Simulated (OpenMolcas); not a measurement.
# LiOH (SMILES [Li][OH]) at M06/aug-cc-pVTZ (Cholesky decomposition)

Aim: the vertical ionisation energy of LiOH at M06/aug-cc-pVTZ (Cholesky decomposition), from 2 runs. 

The results are computed with OpenMolcas 26.06.

## (1) The structure to begin with

LiOH: 3 atoms, total charge 0, spin state singlet. SMILES: `[Li][OH]`. The shape comes from GFN2-xTB, which is rough for such elements, and wasn't checked as a minimum.

Bond lengths: Li1–O2 1.525 Å, O2–H3 0.949 Å. Angles: Li1–O2–H3 179.8°.

## (2) The energy at M06/aug-cc-pVTZ (Cholesky decomposition)

File struct.xyz:

```xyz
3

Li     0.946120     0.730610     0.589190
O     -0.135800    -0.106190    -0.084710
H     -0.810320    -0.624420    -0.504480
```

File job.input:

```
&gateway
 baslib
 $CurrDir
 coord
 struct.xyz
 basis
 aug-cc-pVTZ
 group
 NoSym

&seward
 low

&scf
 ksdft
 M06
 prorbitals
 1 1
```

The basis set aug-cc-pVTZ is read from a file made from the Basis Set Exchange's data (not shown).

Run with:

```console
$ export MOLCAS_MEM=1860
$ pymolcas job.input > job.log
```

The log of the run:

```text
--- Start Module: gateway ---

                                              &GATEWAY

                       available to each process: 1.9 GB of memory, 1 thread

 Basis Set     1 Label: LI.AUG-CC-PVTZ
 Basis set is read from library:.
 basistype.tbl is not found

 Basis Set     2 Label: O.AUG-CC-PVTZ
 Basis set is read from library:.
 basistype.tbl is not found

 Basis Set     3 Label: H.AUG-CC-PVTZ
 Basis set is read from library:.
 basistype.tbl is not found

++    Symmetry information:
      ---------------------

                    Character Table for C1

                             E
                    a        1  x, y, xy, Rz, z, xz, Ry, yz, Rx, I
--

++    Basis set information:
      ----------------------

      Basis set label: LI.AUG-CC-PVTZ.........

      Electronic valence basis set:
      ------------------
      Associated Effective Charge   3.000000 au
      Associated Actual Charge      3.000000 au
      Nuclear Model: Point charge

      Shell  nPrim  nBasis  Cartesian Spherical Contaminant
         s      12       5        X
         p       6       4        X
         d       3       3                 X
         f       2       2                 X

      Basis set label: O.AUG-CC-PVTZ.........

      Electronic valence basis set:
      ------------------
      Associated Effective Charge   8.000000 au
      Associated Actual Charge      8.000000 au
      Nuclear Model: Point charge

      Shell  nPrim  nBasis  Cartesian Spherical Contaminant
         s      11       5        X
         p       6       4        X
         d       3       3                 X
         f       2       2                 X

      Basis set label: H.AUG-CC-PVTZ.........

      Electronic valence basis set:
      ------------------
      Associated Effective Charge   1.000000 au
      Associated Actual Charge      1.000000 au
      Nuclear Model: Point charge

      Shell  nPrim  nBasis  Cartesian Spherical Contaminant
         s       6       4        X
         p       3       3        X
         d       2       2                 X
--

++    Molecular structure info:
      -------------------------

                    ************************************************
                    **** Cartesian Coordinates / bohr, angstrom ****
                    ************************************************

     Center  Label                x              y              z                     x              y              z
        1      LI1              1.787908       1.380653       1.113408              0.946120       0.730610       0.589190
        2      O2              -0.256625      -0.200670      -0.160079             -0.135800      -0.106190      -0.084710
        3      H3              -1.531283      -1.179983      -0.953329             -0.810320      -0.624420      -0.504480

                    ***************************************
                    *    InterNuclear Distances / bohr    *
                    ***************************************

               1 LI1           2 O2            3 H3
    1 LI1      0.000000
    2 O2       2.881399        0.000000
    3 H3       4.673894        1.792499        0.000000

                    *******************************************
                    *    InterNuclear Distances / angstrom    *
                    *******************************************

               1 LI1           2 O2            3 H3
    1 LI1      0.000000
    2 O2       1.524771        0.000000
    3 H3       2.473318        0.948550        0.000000

                    **************************************
                    *    Valence Bond Angles / degree    *
                    **************************************
                          Atom centers                 Phi
                      1 LI1      2 O2       3 H3       179.83
--

            Nuclear Potential Energy             13.43419201 au

--- Stop Module: gateway /rc=_RC_ALL_IS_WELL_ ---

--- Start Module: seward ---

                                              &SEWARD

                       available to each process: 1.9 GB of memory, 1 thread

               SEWARD will generate:
                  Multipole Moment integrals up to order  2
                  Kinetic Energy integrals
                  Nuclear Attraction integrals (point charge)
                  One-Electron Hamiltonian integrals
                  Velocity integrals
                  Orbital angular momentum around (  0.2871   0.2202   0.1786 )
                  Velocity quadrupole around (  0.2871   0.2202   0.1786 )
                  Cholesky decomposed two-electron repulsion integrals
                   - CD Threshold:   1.00E-04

                   Integrals are discarded if absolute value <: 1.00E-40
                   Integral cutoff threshold is set to       <: 1.00E-40

            Nuclear Potential Energy             13.43419201 au

      Basis set specifications :
      Symmetry species         a
      Basis functions          115

--- Stop Module: seward /rc=_RC_ALL_IS_WELL_ ---
--- Module seward spent 1 second ---

--- Start Module: scf ---

                                                &SCF

                       available to each process: 1.9 GB of memory, 1 thread

++    Input section:
      --------------

      Header of the integral files:

      Cartesian coordinates in angstrom:
      -----------------------------------------------------
      No.  Label        X            Y            Z
      -----------------------------------------------------
       1   LI1        0.94612000   0.73061000   0.58919000
       2   O2        -0.13580000  -0.10619000  -0.08471000
       3   H3        -0.81032000  -0.62442000  -0.50448000
      -----------------------------------------------------
      Nuclear repulsion energy =   13.43419201
--

++    Orbital specifications:
      -----------------------

      Symmetry species               1
                                     a
      Frozen orbitals                0
      Occupied orbitals              6
      Secondary orbitals           109
      Deleted orbitals               0
      Total number of orbitals     115
      Number of basis functions    115
--

      Molecular charge                           0.000

      Numerical integration parameters
      --------------------------------
      Radial quadrature type:                         MHL
      Size of radial grid:                            75
      Lebedev angular grid:                           29
      Angular grid pruned with the crowding factor:  3.00E+00
                                 and fading factor:  6.00E+00
      Screening threshold for integral computation:   1.00E-11
      Radial quadrature accuracy:                     1.00E-25
      Maximum batch size:                             128
      AO values are stored on disk
      The same grid will be used for all iterations.

      DFT functional specifications
      -----------------------------
      Using Libxc version: 6.2.2
      Please cite the following reference:
      S. Lehtola, C. Steigemann, M. J.T. Oliveira, and M. A.L. Marques.,  SoftwareX 7, 1–5 (2018) doi:10.1016/j.softx.2017.11.002

      * Minnesota M06 hybrid exchange functional
        - Y. Zhao and D. G. Truhlar.,  Theor. Chem. Acc. 120, 215 (2008) doi:10.1007/s00214-007-0310-x
      * Minnesota M06 correlation functional
        - Y. Zhao and D. G. Truhlar.,  Theor. Chem. Acc. 120, 215 (2008) doi:10.1007/s00214-007-0310-x

++    Optimization specifications:
      ----------------------------

      SCF Algorithm: LK-Cholesky
      LK screening threshold:                     4.50E-02
      Local-Exchange (LK) algorithm.
       - the density matrix is decomposed
      The actual AO density is used
      Number of density matrices in core                 5
      Maximum number of NDDO SCF iterations            400
      Maximum number of HF SCF iterations              400
      Threshold for SCF energy change             1.00E-09
      Threshold for density matrix                1.00E-04
      Threshold for Fock matrix                   1.50E-04
      Threshold for linear dependence             1.00E-09
      Threshold at which DIIS is turned on        1.50E-01
      Maximum depth in the DIIS procedure                5
      Maximum depth in the BFGS Hessian update          30
      Threshold at which QNR/C2DIIS is turned on  7.50E-02
      Threshold for Norm(delta) (QNR/C2DIIS)      1.00E-03
      All orbitals punched on: SCFORB
--

      Input vectors read from INPORB
      Orbital file label: *Guess orbitals

++ Convergence information
                                   M06        iterations: Energy and convergence statistics

Iter     Tot. M06        One-elec.       Two-elec.     Energy      Max Dij or  Max Fij      DNorm      TNorm      AccCon     Time
         Energy          Energy          Energy        Change      Delta Norm                                                in Sec.
   1   -83.176496167  -152.525852651    55.915164473   0.00E+00    4.93E-01*   1.28E-01*    4.97E+00   8.03E+01   None         1.
   2   -82.741215552  -141.923804669    45.748397106   4.35E-01*   9.48E-02*   4.25E-02*    9.47E+00   7.35E+01   EDIIS        1.
   3   -83.369799290  -149.600859861    52.796868560  -6.29E-01*   3.69E-02*   2.51E-02*    8.31E+00   7.86E+01   c2DIIS       1.
   4   -83.374353965  -149.779385668    52.970839692  -4.55E-03*   6.17E-02*   1.20E-02*    8.90E+00   7.86E+01   QNRc2DIIS    1.
   5   -83.371960139  -150.715291521    53.909139370   2.39E-03*   3.75E-02*   1.71E-02*    8.58E+00   7.93E+01   QNRc2DIIS    1.
   6   -83.376528018  -150.093812522    53.283092492  -4.57E-03*   5.87E-03*   2.88E-03*    8.68E+00   7.89E+01   QNRc2DIIS    1.
   7   -83.376615980  -150.122643230    53.311835239  -8.80E-05*   6.82E-04    1.17E-04     8.71E+00   7.89E+01   QNRc2DIIS    1.
   8   -83.376616453  -150.118330602    53.307522137  -4.73E-07*   1.23E-04    4.51E-05     8.71E+00   7.89E+01   QNRc2DIIS    1.
   9   -83.376616482  -150.118495484    53.307686990  -2.85E-08*   3.92E-05    1.16E-05     8.71E+00   7.89E+01   QNRc2DIIS    1.
  10   -83.376616481  -150.118612647    53.307804154   7.64E-10*   2.15E-05    1.43E-05     8.71E+00   7.89E+01   QNRc2DIIS    1.
  11   -83.376616483  -150.118603373    53.307794879  -1.62E-09*   5.39E-06    3.08E-06     8.71E+00   7.89E+01   QNRc2DIIS    1.
  12   -83.376616483  -150.118597624    53.307789129  -3.96E-11    2.48E-06    1.41E-06     8.71E+00   7.89E+01   QNRc2DIIS    1.

       Convergence after  12 Iterations
--

 *****************************************************************************************************************************
 *                                             SCF/KS-DFT Program, Final results                                             *
 *                                                       Final Results                                                       *
 *****************************************************************************************************************************

::    Total KS-DFT energy                             -83.3766164828
      One-electron energy                            -150.1185976236
      Two-electron energy                              53.3077891294
      Nuclear repulsion energy                         13.4341920114
      Kinetic energy (interpolated)                    82.8740389562
      Virial theorem                                    1.0060643542
      Total spin, S(S+1)                                0.0000000000
      Total spin, S                                     0.0000000000
      Max non-diagonal density matrix element           0.0000027183
      Max non-diagonal Fock matrix element              0.0000008562

      All orbitals with orbital energies smaller than  E(LUMO)+0.5 are printed

++    Molecular orbitals:
      -------------------

      Title: RKS-DFT orbitals

      Molecular orbitals for symmetry species 1: a

          Orbital            1         2         3         4         5         6         7         8         9        10
          Energy          -19.1009   -1.9870   -0.8857   -0.3960   -0.2378   -0.2378   -0.0717   -0.0154   -0.0154   -0.0148
          Occ. No.          2.0000    2.0000    2.0000    2.0000    2.0000    2.0000    0.0000    0.0000    0.0000    0.0000

          Orbital           11        12        13        14        15        16        17        18        19        20
          Energy           -0.0029    0.0207    0.0207    0.0214    0.0326    0.0449    0.0451    0.0502    0.0502    0.0560
          Occ. No.          0.0000    0.0000    0.0000    0.0000    0.0000    0.0000    0.0000    0.0000    0.0000    0.0000

          Orbital           21        22        23        24        25        26        27        28        29        30
          Energy            0.0882    0.1095    0.1095    0.1325    0.1325    0.1349    0.1752    0.1973    0.1973    0.2005
          Occ. No.          0.0000    0.0000    0.0000    0.0000    0.0000    0.0000    0.0000    0.0000    0.0000    0.0000

          Orbital           31        32        33        34        35        36        37        38        39        40
          Energy            0.2006    0.2219    0.2314    0.2314    0.2465    0.2466    0.2690    0.2918    0.2962    0.2962
          Occ. No.          0.0000    0.0000    0.0000    0.0000    0.0000    0.0000    0.0000    0.0000    0.0000    0.0000

          Orbital           41        42        43        44        45        46
          Energy            0.3454    0.3454    0.3649    0.3888    0.3888    0.4031
          Occ. No.          0.0000    0.0000    0.0000    0.0000    0.0000    0.0000

--

++    Molecular charges:
      ------------------

      Mulliken charges per centre and basis function type
      ---------------------------------------------------

                LI1     O2      H3
      1s       2.1388  3.7151  0.5657
      2px      0.1562  1.5681  0.0260
      2pz      0.0951  1.7883  0.0115
      2py      0.1157  1.7143  0.0162
      3d2+     0.0115 -0.0011 -0.0046
      3d1+     0.0159 -0.0009  0.0022
      3d0      0.0080 -0.0007 -0.0025
      3d1-     0.0105 -0.0006  0.0008
      3d2-     0.0207 -0.0010  0.0051
      4f3+     0.0039  0.0009  0.0000
      4f2+     0.0027  0.0006  0.0000
      4f1+     0.0034  0.0007  0.0000
      4f0      0.0010  0.0009  0.0000
      4f1-     0.0020  0.0004  0.0000
      4f2-     0.0029  0.0022  0.0000
      4f3-     0.0027  0.0015  0.0000
      Total    2.5910  8.7886  0.6204

      N-E      0.4090 -0.7886  0.3796

      Total electronic charge=   12.000000

      Total            charge=   -0.000000
--

++    Molecular properties:
      ---------------------

      Charge (e):
                      =   -0.0000
      Dipole Moment (debye):
      Origin of the operator (angstrom)=    0.1519    0.1165    0.0945
                   X=  3.0507E+00               Y=  2.3637E+00               Z=  1.9006E+00           Total=  4.3019E+00
      Quadrupole Moment (debye*angstrom):
      Origin of the operator (angstrom)=    0.1519    0.1165    0.0945
                  XX= -4.8663E+00              XY=  3.7326E+00              XZ=  3.0118E+00              YY= -6.8227E+00
                  YZ=  2.3243E+00              ZZ= -7.8277E+00
      In traceless form (debye*angstrom)
                  XX=  2.4589E+00              XY=  5.5989E+00              XZ=  4.5178E+00              YY= -4.7565E-01
                  YZ=  3.4864E+00              ZZ= -1.9832E+00
--

--- Stop Module: scf /rc=_RC_ALL_IS_WELL_ ---
--- Module scf spent 7 seconds ---

.##################.
.# Happy landing! #.
.##################.

    Timing: Wall=9.84 User=9.22 System=0.61
```

Run time: 10 s. Hardware: 1 thread of Arm Neoverse V1, shared host; peak memory 0.093 GiB.

(Continued in part 2 of 2.)
